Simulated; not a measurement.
With plane-wave PAW r²SCAN, MoSe2 in the hexagonal phase (P6_3/mmc; Mo on 2c, Se on 4f) relaxes to a = 3.320 Å, c = 13.639 Å. Mo has 6 nearest neighbours from 2.53 Å (trigonal prismatic); Se has 3 nearest neighbours from 2.53 Å (trigonal pyramidal). Its formation energy from the elements is -72 kJ/mol of atoms, with no fitted shifts.

The Kohn–Sham gap is 1.19 eV (indirect). The valence maximum lies at Γ and the conduction minimum on the K–Γ line, 45 % of the way from K (6 equivalent valleys).

Measured, for comparison: gap (eV) 1.09 [bulk 2H; room temperature; as given in Carlos M. O. Bastos, Rafael Besse, Juarez L. F. Da Silva et al., Physical Review Materials (2019), arXiv:1903.08112] against 1.19 (no spin–orbit coupling); a (Å) 3.289 [room temperature; 300 K; as given in arXiv:1605.07067] against 3.320; c (Å) 12.927 [room temperature; 300 K; as given in arXiv:1605.07067] against 13.639. The calculation is for a static lattice.

The r²SCAN relaxation kept the symmetry of its start. No spin polarisation was allowed. A crystal of weakly bound layers computed without a dispersion correction: the cell and the soft elastic constants depend strongly on that. The references are the lowest solids computed at this level, not always the standard phases. Scalar-relativistic: spin–orbit coupling is off unless named, which matters more the heavier the elements.

Potentials: the earlier of the program's two PAW sets. The files were generated under PBE; for other functionals the program regenerates the frozen cores, and for LDA and PBEsol the local potential too.
